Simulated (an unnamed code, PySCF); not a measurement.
**Grey tin (α-Sn): properties by level of theory**

Reference values: lattice constant a 6.477 Å (measured, static lattice: zero-point anharmonic expansion removed; as tabulated in Mejia-Rodriguez and Trickey (2018), arXiv:1807.09216); bulk modulus 42.8 GPa (measured, 0 K value with the zero-point phonon effect removed; as tabulated in Mejia-Rodriguez and Trickey (2018), arXiv:1807.09216).

| level (code) | equilibrium lattice constant a (Å) | bulk modulus (GPa) |
|---|---|---|
| r²SCAN+SOC (unnamed code) | 6.564 | 42.4 |
| B3LYP (VWN-RPA form) (unnamed code) | 6.674 | 36.4 |
| MP2 (PySCF) | 6.444 | 47.3 |

Differences from the reference values (errors of the level alone only where the reference is corrected to a static lattice):

```csv
level,lattice constant a (%),bulk modulus (%)
r²SCAN+SOC,+1.34,-0.9
B3LYP (VWN-RPA form),+3.04,-15.0
MP2,-0.51,+10.5
```

Nearest: lattice constant a, MP2; bulk modulus, not ranked (one source).

The unnamed code's density-functional and Hartree–Fock values are scalar-relativistic unless marked +SOC, with PAW data made under PBE.

Differences are worked out from the printed values.

The unnamed code is a first-principles code.
